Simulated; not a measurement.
Task: YN (rock salt, Fm-3m) is relaxed with plane-wave PAW HSE06. What lattice parameters of the conventional cell result?

Result: a = 4.882 Å.

Task: Is it a metal or does it have a gap at this level?

Result: A gap of 1.08 eV, indirect.

Measured, for comparison: a (Å) 4.877 [temperature not stated; as given in G. Soto, M.G. Moreno-Armenta, A. Reyes-Serrato, Computational Materials Science (2007), arXiv:cond-mat/0703568] against 4.882. The calculation is for a static lattice.

The cell was relaxed with HSE06 under the symmetry of its start. No spin polarisation was allowed. The hybrid was solved on a coarse mesh, the path and, where they were found, the r²SCAN edge points; its band edges are the extreme levels among these. Spin–orbit coupling is left out wherever it is not named.

Potentials: the later of the program's two PAW sets.
